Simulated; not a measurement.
# AlH (singlet): correlated methods under varied settings at distance Al1–H2 = 1.519 Å

What do other methods and options give for AlH (singlet) at this geometry, and how long do they take?

Program: an electronic-structure code, Gaussian basis. Level of theory: the settings change from run to run. These are calculated values, not measurements.

17 further runs of the same task are left out: 10 that didn't finish, 7 set aside as unsound or not needed.

### Step 1. The geometry

The geometry derives from a PBE0/def2-TZVP stationary point (not a proven minimum). One bond is set to the value named and the two fragments are kept rigid.

2 atoms, charge 0, spin multiplicity 1.

Atoms are counted from 1 here; the program's logs count them from 0.

Bond lengths: Al1–H2 1.519 Å.

Coordinates:

```mol
AlH
  3D, bonds by distance, orders not assigned

  2  1  0  0  0  0  0  0  0  0999 V2000
    0.0000    0.0000    0.0000 Al  0  0
    0.0000    0.0000    1.5190 H   0  0
  1  2  8  0
M  END
```

### Step 2. CCSDT(Q) on UHF/6-31G*

File in.yaml:

```yaml
crystal:
  periodic: [false, false, false]
  atoms:
    - {symbol: Al, position_ang: [0.000000, 0.000000, 0.000000]}
    - {symbol: H, position_ang: [0.000000, 0.000000, 1.519000]}
basis:
  gaussian: {orbitals: "6-31G*"}
magnetization: {spin_polarized: true, initial_magnetization: 0}
correlation: {method: ccsdt_q, electrons: outside_noble_gas}
accuracy: high
```

Command:

```console
dft run in.yaml --threads 1 --pin off --events-out ev --progress --plain --max-ram 2393MiB
```

Log:

```text
Functional definition: HF
  name "HF"
  cite "Fock, Z. Phys. 61, 126 (1930) doi:10.1007/BF01340294"
  parent pbe
  exchange = exact_x
  correlation = 0
326 factors; integrals over basis functions are off by at most 2.9e-9 eV
mean field evaluation 1: about -6596.7318 eV, gradient 4.1e0 eV
mean field evaluation 2: about -6596.7342 eV, gradient 4.1e0 eV
mean field evaluation 4: about -6596.9533 eV, gradient 1.9e-1 eV
mean field evaluation 8: about -6596.9539 eV, gradient 2.1e-4 eV
mean field evaluation 16: about -6596.9633 eV, gradient 3.0e-1 eV
mean field evaluation 32: about -6596.9539 eV, gradient 8.6e-4 eV
mean field evaluation 64: about -6594.9867 eV, gradient 5.0e-1 eV
mean field evaluation 96: about -6595.0013 eV, gradient 8.6e-3 eV
mean field -6596.96475492 eV, -242.4339831600 hartree, gradient 9.0e-9 eV, S^2 0.148828; 7 other end points of the search recorded, 0 dependent functions left out
determinant -6596.96475492 eV, -242.4339831600 hartree, with singles and doubles -6598.59118662 eV, -242.4937534226 hartree
determinant -6595.00128046 eV, -242.3618268045 hartree, with singles and doubles -6596.54647984 eV, -242.4186118342 hartree
determinant -6596.95387643 eV, -242.4335833830 hartree, with singles and doubles -6598.59719190 eV, -242.4939741127 hartree
determinant -6596.96475492 eV, -242.4339831600 hartree, with singles and doubles -6598.59631617 eV, -242.4939419299 hartree
determinant -6596.95387643 eV, -242.4335833830 hartree, with singles and doubles -6598.59722714 eV, -242.4939754076 hartree
mean field evaluation 128: about -6596.9539 eV, gradient 1.4e-8 eV
5 core orbitals not correlated: weight in the atoms' cores, before any rotation towards them, 1.000 or more for the frozen orbitals, at most 0.000 for the correlated occupied ones
reference -6596.95387643 eV, -242.4335833830 hartree; 2, 2 occupied and 14, 14 virtual orbitals, 326 factors
second order -1.13203502 eV of doubles, -0.00000000 eV of singles
cycle   1  -1.44492105 eV  change   -3.1e-1 eV  update   6.5e-2
cycle   2  -1.66421049 eV  change   -2.2e-1 eV  update   3.2e-2
cycle   3  -1.67132316 eV  change   -7.1e-3 eV  update   6.8e-3
cycle   4  -1.67341974 eV  change   -2.1e-3 eV  update   1.6e-3
cycle   5  -1.67257286 eV  change    8.5e-4 eV  update   5.6e-4
cycle   6  -1.67238335 eV  change    1.9e-4 eV  update   2.2e-4
cycle   7  -1.67250971 eV  change   -1.3e-4 eV  update   6.7e-5
cycle   8  -1.67246581 eV  change    4.4e-5 eV  update   1.6e-5
cycle   9  -1.67246652 eV  change   -7.1e-7 eV  update   4.4e-6
cycle  10  -1.67246774 eV  change   -1.2e-6 eV  update   1.1e-6
cycle  11  -1.67246777 eV  change   -3.0e-8 eV  update   2.6e-7
cycle  12  -1.67246755 eV  change    2.2e-7 eV  update   8.0e-8
cycle  13  -1.67246756 eV  change   -1.2e-8 eV  update   3.0e-8
cycle  14  -1.67246755 eV  change    9.4e-9 eV  update   1.6e-8
cycle  15  -1.67246757 eV  change   -2.1e-8 eV  update   1.7e-8
cycle  16  -1.67246758 eV  change   -1.3e-8 eV  update   7.1e-9
cycle  17  -1.67246759 eV  change   -3.2e-9 eV  update   1.5e-9
cycle  18  -1.67246759 eV  change  -5.2e-10 eV  update  3.6e-10
cycle  19  -1.67246759 eV  change  -8.9e-11 eV  update  9.7e-11
perturbative correction -0.00080139 eV, -0.0000294504 hartree
Total energy: -6598.62714541 eV, -242.4950748836 hartree
```

Wall time 1.1 s (1 thread of Arm Neoverse V2, shared host).

From the report: ⟨S²⟩ of the determinant 0.000 (pure singlet: 0.00); correlation -1.6733 eV; T1 0.016; largest double amplitude 0.10.

### Step 3. CASCI(2,3)/6-31++G**

File in.yaml:

```yaml
crystal:
  periodic: [false, false, false]
  atoms:
    - {symbol: Al, position_ang: [0.000000, 0.000000, 0.000000]}
    - {symbol: H, position_ang: [0.000000, 0.000000, 1.519000]}
basis:
  gaussian: {orbitals: "6-31++G**"}
correlation: {active_space: {window: {electrons: 2, orbitals: 3}, fixed_orbitals: true, states: [{multiplicity: 1, weights: [1, 1, 0.5]}, {multiplicity: 3, weights: [1]}]}}
```

Same command.

Log:

```text
Functional definition: HF
  name "HF"
  cite "Fock, Z. Phys. 61, 126 (1930) doi:10.1007/BF01340294"
  parent pbe
  exchange = exact_x
  correlation = 0
419 factors; integrals over basis functions are off by at most 1.6e-7 eV
mean field evaluation 1: about -6596.7242 eV, gradient 6.6e0 eV
mean field evaluation 2: about -6596.7261 eV, gradient 6.6e0 eV
mean field evaluation 4: about -6597.0121 eV, gradient 3.8e-1 eV
mean field evaluation 8: about -6597.0137 eV, gradient 2.6e-4 eV
mean field -6597.01371520 eV, -242.4357824170 hartree, gradient 2.8e-6 eV, S^2 0.000000; 0 other end points of the search recorded, 0 dependent functions left out
reference -6597.01371520 eV, -242.4357824170 hartree; 7, 7 occupied and 22, 22 virtual orbitals, 419 factors
state -6597.09870365 eV, -242.4389056850 hartree
state -6593.39407057 eV, -242.3027629303 hartree
state -6593.39407057 eV, -242.3027629303 hartree
state -6594.62209247 eV, -242.3478919029 hartree
Total energy: -6594.80340056 eV, -242.3545548524 hartree
```

Run time: 0.15 s. Hardware: 1 thread of Arm Neoverse V2, shared host.

From the report: 3 determinants; active occupations (of the averaged states) 1.28, 0.43, 0.29.

### Step 4. MRCISD+Q(6,7)/cc-pVDZ

File in.yaml:

```yaml
crystal:
  periodic: [false, false, false]
  atoms:
    - {symbol: Al, position_ang: [0.000000, 0.000000, 0.000000]}
    - {symbol: H, position_ang: [0.000000, 0.000000, 1.519000]}
basis:
  gaussian: {orbitals: cc-pVDZ}
correlation: {method: fic_mrcisd_q, electrons: all, active_space: {window: {electrons: 6, orbitals: 7}}}
accuracy: high
```

Same command.

Log:

```text
Functional definition: HF
  name "HF"
  cite "Fock, Z. Phys. 61, 126 (1930) doi:10.1007/BF01340294"
  parent pbe
  exchange = exact_x
  correlation = 0
413 factors; integrals over basis functions are off by at most 3.7e-9 eV
mean field evaluation 1: about -6597.1476 eV, gradient 5.9e0 eV
mean field evaluation 2: about -6597.1488 eV, gradient 5.9e0 eV
mean field evaluation 4: about -6597.3835 eV, gradient 2.6e-1 eV
mean field evaluation 8: about -6597.3841 eV, gradient 9.2e-4 eV
mean field -6597.38412399 eV, -242.4493946890 hartree, gradient 2.6e-8 eV, S^2 0.000000; 0 other end points of the search recorded, 0 dependent functions left out; unrestricted orbitals would lower it
reference -6597.38412399 eV, -242.4493946890 hartree; 7, 7 occupied and 16, 16 virtual orbitals, 413 factors
state -6598.75083612 eV, -242.4996204334 hartree
contracted CI cycle   1: correlation 0.00000000 eV, 0.0000000000 hartree, residual 7.26e0 eV
contracted CI cycle   2: correlation -0.69983179 eV, -0.0257183439 hartree, residual 2.34e0 eV
contracted CI cycle   3: correlation -0.76048751 eV, -0.0279474005 hartree, residual 5.44e-1 eV
contracted CI cycle   4: correlation -0.76446076 eV, -0.0280934147 hartree, residual 1.38e-1 eV
contracted CI cycle   5: correlation -0.76474695 eV, -0.0281039322 hartree, residual 4.28e-2 eV
contracted CI cycle   6: correlation -0.76477433 eV, -0.0281049384 hartree, residual 1.41e-2 eV
contracted CI cycle   7: correlation -0.76477715 eV, -0.0281050418 hartree, residual 3.94e-3 eV
contracted CI cycle   8: correlation -0.76477736 eV, -0.0281050496 hartree, residual 1.25e-3 eV
contracted CI cycle   9: correlation -0.76477738 eV, -0.0281050504 hartree, residual 3.87e-4 eV
contracted CI cycle  10: correlation -0.76477738 eV, -0.0281050504 hartree, residual 1.12e-4 eV
contracted CI cycle  11: correlation -0.76477738 eV, -0.0281050504 hartree, residual 3.97e-5 eV
contracted CI cycle  12: correlation -0.76477738 eV, -0.0281050504 hartree, residual 1.23e-5 eV
state -6598.75083612 eV, -242.4996204334 hartree; corrected -6599.53001101 eV, -242.5282545823 hartree
WARN: 1 active orbitals are nearly empty or full. The corrections depend on them more than the energy does, and are more stable in an active space without them
Total energy: -6599.53001101 eV, -242.5282545823 hartree
```

Wall time 4.6 s (1 thread of Arm Neoverse V2, shared host).

From the report: 317 determinants; active occupations 2.00, 1.98, 1.87, 0.07, 0.06, 0.02, 0.01. The report marks this result as in doubt.

### Step 5. BCCD(T) on UHF/x2c-TZVPPall

File in.yaml:

```yaml
crystal:
  periodic: [false, false, false]
  atoms:
    - {symbol: Al, position_ang: [0.000000, 0.000000, 0.000000]}
    - {symbol: H, position_ang: [0.000000, 0.000000, 1.519000]}
basis:
  gaussian: {orbitals: x2c-TZVPPall}
magnetization: {spin_polarized: true, initial_magnetization: 0}
correlation: {method: bccd_t, electrons: valence}
```

The command is unchanged.

Log:

```text
Functional definition: HF
  name "HF"
  cite "Fock, Z. Phys. 61, 126 (1930) doi:10.1007/BF01340294"
  parent pbe
  exchange = exact_x
  correlation = 0
317 factors; integrals over basis functions are off by at most 1.8e-3 eV
mean field evaluation 1: about -6609.0901 eV, gradient 4.7e0 eV
mean field evaluation 2: about -6609.0913 eV, gradient 4.7e0 eV
mean field evaluation 4: about -6609.3620 eV, gradient 2.8e-1 eV
mean field evaluation 8: about -6609.3630 eV, gradient 1.2e-6 eV
mean field evaluation 16: about -6609.3829 eV, gradient 3.9e-1 eV
mean field evaluation 32: about -6609.3630 eV, gradient 3.3e-3 eV
mean field evaluation 64: about -6607.4194 eV, gradient 1.8e-1 eV
mean field evaluation 96: about -6607.4219 eV, gradient 4.4e-2 eV
mean field evaluation 128: about -6607.4198 eV, gradient 7.1e-2 eV
mean field -6609.38613084 eV, -242.8904603056 hartree, gradient 3.2e-6 eV, S^2 0.213945; 7 other end points of the search recorded, 0 dependent functions left out
determinant -6609.38613084 eV, -242.8904603056 hartree, with singles and doubles -6611.65800683 eV, -242.9739502081 hartree
determinant -6607.42196215 eV, -242.8182784376 hartree, with singles and doubles -6609.43631078 eV, -242.8923043843 hartree
5 core orbitals not correlated: weight in the atoms' cores, before any rotation towards them, 1.000 or more for the frozen orbitals, at most 0.000 for the correlated occupied ones
reference -6609.38613084 eV, -242.8904603056 hartree; 2, 2 occupied and 49, 49 virtual orbitals, 317 factors
second order -1.53188837 eV of doubles, -0.00000000 eV of singles
cycle   1  -2.23583002 eV  change   -1.5e-1 eV  update   3.4e-2
cycle   2  -2.22107130 eV  change    1.5e-2 eV  update   1.3e-2
cycle   3  -2.21172135 eV  change    9.3e-3 eV  update   8.8e-3
cycle   4  -2.21078901 eV  change    9.3e-4 eV  update   5.2e-3
cycle   5  -2.21062364 eV  change    1.7e-4 eV  update   2.7e-3
cycle   6  -2.21083460 eV  change   -2.1e-4 eV  update   1.1e-3
cycle   7  -2.21099374 eV  change   -1.6e-4 eV  update   4.2e-4
cycle   8  -2.21098119 eV  change    1.3e-5 eV  update   1.4e-4
cycle   9  -2.21093520 eV  change    4.6e-5 eV  update   4.8e-5
cycle  10  -2.21092097 eV  change    1.4e-5 eV  update   1.8e-5
cycle  11  -2.21091803 eV  change    2.9e-6 eV  update   6.9e-6
cycle  12  -2.21091849 eV  change   -4.6e-7 eV  update   3.4e-6
perturbative correction -0.03790462 eV, -0.0013929691 hartree
Total energy: -6611.63495395 eV, -242.9731030306 hartree
Relativity: scalar
```

Run time: 1.4 s. Hardware: 1 thread of Arm Neoverse V2, shared host.

From the report: ⟨S²⟩ of the determinant 0.214 (pure singlet: 0.00); correlation -2.2488 eV; largest double amplitude 0.10.

### Step 6. CCSDT on UHF/cc-pVTZ

File in.yaml:

```yaml
crystal:
  periodic: [false, false, false]
  atoms:
    - {symbol: Al, position_ang: [0.000000, 0.000000, 0.000000]}
    - {symbol: H, position_ang: [0.000000, 0.000000, 1.519000]}
basis:
  gaussian: {orbitals: cc-pVTZ}
magnetization: {spin_polarized: true, initial_magnetization: 0}
correlation: {method: ccsdt, electrons: valence}
scf: {lower_state_search: full}
output: {forces: true}
```

Same command.

Log:

```text
Functional definition: HF
  name "HF"
  cite "Fock, Z. Phys. 61, 126 (1930) doi:10.1007/BF01340294"
  parent pbe
  exchange = exact_x
  correlation = 0
520 factors; integrals over basis functions are off by at most 1.5e-7 eV
mean field evaluation 1: about -6597.3363 eV, gradient 4.6e0 eV
mean field evaluation 2: about -6597.3389 eV, gradient 4.6e0 eV
mean field evaluation 4: about -6597.6076 eV, gradient 2.5e-1 eV
mean field evaluation 8: about -6597.6084 eV, gradient 5.4e-7 eV
mean field evaluation 16: about -6597.6335 eV, gradient 8.8e-5 eV
mean field evaluation 32: about -6597.6084 eV, gradient 1.1e-6 eV
mean field evaluation 64: about -6597.6335 eV, gradient 3.5e-6 eV
mean field evaluation 96: about -6595.5271 eV, gradient 2.6e0 eV
mean field evaluation 128: about -6595.6830 eV, gradient 7.6e-3 eV
mean field -6597.63348394 eV, -242.4585584982 hartree, gradient 3.5e-6 eV, S^2 0.221932; 7 other end points of the search recorded, 0 dependent functions left out
determinant -6597.63348394 eV, -242.4585584982 hartree, with singles and doubles -6599.91062196 eV, -242.5422417769 hartree
determinant -6595.68301881 eV, -242.3868802269 hartree, with singles and doubles -6597.70911715 eV, -242.4613379676 hartree
determinant -6597.60842041 eV, -242.4576374306 hartree, with singles and doubles -6599.93131741 eV, -242.5430023209 hartree
determinant -6597.63348394 eV, -242.4585584982 hartree, with singles and doubles -6599.84848256 eV, -242.5399581960 hartree
determinant -6597.60842041 eV, -242.4576374306 hartree, with singles and doubles -6599.85080257 eV, -242.5400434549 hartree
5 core orbitals not correlated: weight in the atoms' cores, before any rotation towards them, 1.000 or more for the frozen orbitals, at most 0.000 for the correlated occupied ones
reference -6597.60842041 eV, -242.4576374306 hartree; 2, 2 occupied and 41, 41 virtual orbitals, 520 factors
second order -1.69281221 eV of doubles, -0.00000000 eV of singles
cycle   1  -2.03902137 eV  change   -3.5e-1 eV  update   6.6e-2
cycle   2  -2.28048491 eV  change   -2.4e-1 eV  update   3.2e-2
cycle   3  -2.28649962 eV  change   -6.0e-3 eV  update   8.1e-3
cycle   4  -2.29026157 eV  change   -3.8e-3 eV  update   3.2e-3
cycle   5  -2.28940209 eV  change    8.6e-4 eV  update   1.0e-3
cycle   6  -2.28902517 eV  change    3.8e-4 eV  update   3.9e-4
cycle   7  -2.28925314 eV  change   -2.3e-4 eV  update   1.5e-4
cycle   8  -2.28924367 eV  change    9.5e-6 eV  update   4.8e-5
cycle   9  -2.28921872 eV  change    2.5e-5 eV  update   1.0e-5
cycle  10  -2.28922147 eV  change   -2.8e-6 eV  update   2.9e-6
cycle  11  -2.28922131 eV  change    1.6e-7 eV  update   9.1e-7
cycle  12  -2.28922138 eV  change   -6.5e-8 eV  update   2.3e-7
the calculation of the forces begins
Total energy: -6599.89764179 eV, -242.5417647646 hartree
Atom 0 at     0.000000     0.000000     0.000000 Å, force     0.000000    -0.000000    -1.855928 eV/Å
Atom 1 at     0.000000     0.000000     1.519000 Å, force    -0.000000     0.000000     1.855928 eV/Å
Dipole moment:    -0.000000    -0.000000     0.085628 e Å
```

Run time: 17 s. Hardware: 1 thread of Arm Neoverse V2, shared host; peak memory 0.32 GiB.

From the report: ⟨S²⟩ of the determinant 0.000 (pure singlet: 0.00); correlation -2.2892 eV; T1 0.013; largest double amplitude 0.10.

### Step 7. CCSDT(Q) on RHF/aug-cc-pVDZ

File in.yaml:

```yaml
crystal:
  periodic: [false, false, false]
  atoms:
    - {symbol: Al, position_ang: [0.000000, 0.000000, 0.000000]}
    - {symbol: H, position_ang: [0.000000, 0.000000, 1.519000]}
basis:
  gaussian: {orbitals: aug-cc-pVDZ}
magnetization: {spin_polarized: false}
correlation: {method: ccsdt_q, electrons: all}
output: {forces: true}
```

Launched as before.

Log:

```text
Functional definition: HF
  name "HF"
  cite "Fock, Z. Phys. 61, 126 (1930) doi:10.1007/BF01340294"
  parent pbe
  exchange = exact_x
  correlation = 0
591 factors; integrals over basis functions are off by at most 2.0e-7 eV
mean field evaluation 1: about -6597.0977 eV, gradient 6.5e0 eV
mean field evaluation 2: about -6597.0976 eV, gradient 6.5e0 eV
mean field evaluation 4: about -6597.3958 eV, gradient 3.7e-1 eV
mean field evaluation 8: about -6597.3976 eV, gradient 7.0e-5 eV
mean field evaluation 16: about -6584.5200 eV, gradient 1.5e1 eV
mean field evaluation 32: about -6591.0833 eV, gradient 4.4e-2 eV
mean field -6597.39762833 eV, -242.4498909646 hartree, gradient 5.6e-7 eV, S^2 0.000000; 3 other end points of the search recorded, 0 dependent functions left out; unrestricted orbitals would lower it
determinant -6597.39762833 eV, -242.4498909646 hartree, with singles and doubles -6599.63220271 eV, -242.5320100581 hartree
determinant -6591.08140942 eV, -242.2177742009 hartree, with singles and doubles -6593.56750740 eV, -242.3091366162 hartree
reference -6597.39762833 eV, -242.4498909646 hartree; 7, 7 occupied and 29, 29 virtual orbitals, 591 factors
second order -1.62545966 eV of doubles, -0.00000000 eV of singles
cycle   1  -2.00836400 eV  change   -3.8e-1 eV  update   6.8e-2
cycle   2  -2.25903983 eV  change   -2.5e-1 eV  update   3.3e-2
cycle   3  -2.26268469 eV  change   -3.6e-3 eV  update   8.4e-3
cycle   4  -2.26757389 eV  change   -4.9e-3 eV  update   3.0e-3
cycle   5  -2.26680061 eV  change    7.7e-4 eV  update   1.0e-3
cycle   6  -2.26630523 eV  change    5.0e-4 eV  update   3.9e-4
cycle   7  -2.26646264 eV  change   -1.6e-4 eV  update   1.7e-4
cycle   8  -2.26652659 eV  change   -6.4e-5 eV  update   5.7e-5
cycle   9  -2.26649532 eV  change    3.1e-5 eV  update   1.6e-5
cycle  10  -2.26649049 eV  change    4.8e-6 eV  update   5.2e-6
cycle  11  -2.26648954 eV  change    9.5e-7 eV  update   1.7e-6
perturbative correction -0.00099379 eV, -0.0000365210 hartree
the calculation of the forces begins
Total energy: -6599.66511166 eV, -242.5332194400 hartree
Atom 0 at     0.000000     0.000000     0.000000 Å, force     0.000000    -0.000000    -1.925467 eV/Å
Atom 1 at     0.000000     0.000000     1.519000 Å, force    -0.000000     0.000000     1.925467 eV/Å
Dipole moment:    -0.000000     0.000000     0.075864 e Å
```

It took 2 min on 1 thread of Arm Neoverse V2, shared host; peak memory 0.69 GiB.

From the report: correlation -2.2675 eV; T1 0.007; largest double amplitude 0.06.

### Step 8. The runs in one table

 † marks a result that the program doubts.

| level | correlated | functions | energy (eV) | time |
| --- | --- | --- | --- | --- |
| CCSDT(Q) on UHF/6-31G* | outside noble gas | 21 | -6598.6271 | 1.1 s |
| CASCI(2,3)/6-31++G** (mean of several states) |  | 29 | -6594.8034 | 0.15 s |
| MRCISD+Q(6,7)/cc-pVDZ † | all | 23 | -6599.5300 | 4.6 s |
| BCCD(T) on UHF/x2c-TZVPPall | valence | 56 | -6611.6350 | 1.4 s |
| CCSDT on UHF/cc-pVTZ | valence | 48 | -6599.8976 | 17 s |
| CCSDT(Q) on RHF/aug-cc-pVDZ | all | 36 | -6599.6651 | 2 min |

### Step 9. Outcome

```
quantity                                                  value
    runs                                                      6
quickest  CASCI(2,3)/6-31++G** (mean of several states), 0.15 s
 slowest                     CCSDT(Q) on RHF/aug-cc-pVDZ, 2 min
```

**Reading.** Total energies in different bases, with other cores or another treatment of relativity can't be set against each other. CCSDT(Q) on RHF/aug-cc-pVDZ took 787 times as long as CASCI(2,3)/6-31++G** (mean of several states); the jobs differ in more than the method.
